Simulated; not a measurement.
Results of revPBE (plane waves, PAW) for rock-salt SrS.

Settings: plane-wave cutoff 520 eV, 10×10×10 k mesh, Fermi–Dirac smearing 0.01 eV, scalar-relativistic PAW data made under PBE.

A third-order Birch–Murnaghan fit to the energies gives V0 = 28.591 Å³/atom, B0 = 44.7 GPa, B′ = 4.3.

```json
[
 {"V (Å³/atom)": "26.877", "P (GPa)": "?"},
 {"V (Å³/atom)": "27.449", "P (GPa)": "1.99"},
 {"V (Å³/atom)": "28.020", "P (GPa)": "?"},
 {"V (Å³/atom)": "28.592", "P (GPa)": "0.00"},
 {"V (Å³/atom)": "29.164", "P (GPa)": "-0.85"},
 {"V (Å³/atom)": "29.736", "P (GPa)": "-1.61"},
 {"V (Å³/atom)": "30.308", "P (GPa)": "?"}
]
```

### Question
Estimate the withheld pressures from this fit; the answers are the runs' own values.

### Answer

- 26.877, P (GPa): 3.15
- 28.020, P (GPa): 0.94
- 30.308, P (GPa): -2.30

The formula P = (3/2) B0 (x^(7/3) − x^(5/3)) [1 + (3/4)(B′ − 4)(x^(2/3) − 1)] with x = V0/V meets the computed pressures within 0.01 GPa when these rounded values are put in.

Measured, for comparison: equilibrium volume per atom 27.32 Å³/atom (temperature not stated, no zero-point or thermal correction; as tabulated in Roshan et al. (2021), arXiv:2110.13857). Computed (rounded) less measured: equilibrium volume per atom +4.6 %.

It cost roughly 19 core-seconds of CPU time.

The program is a code for electronic structure.
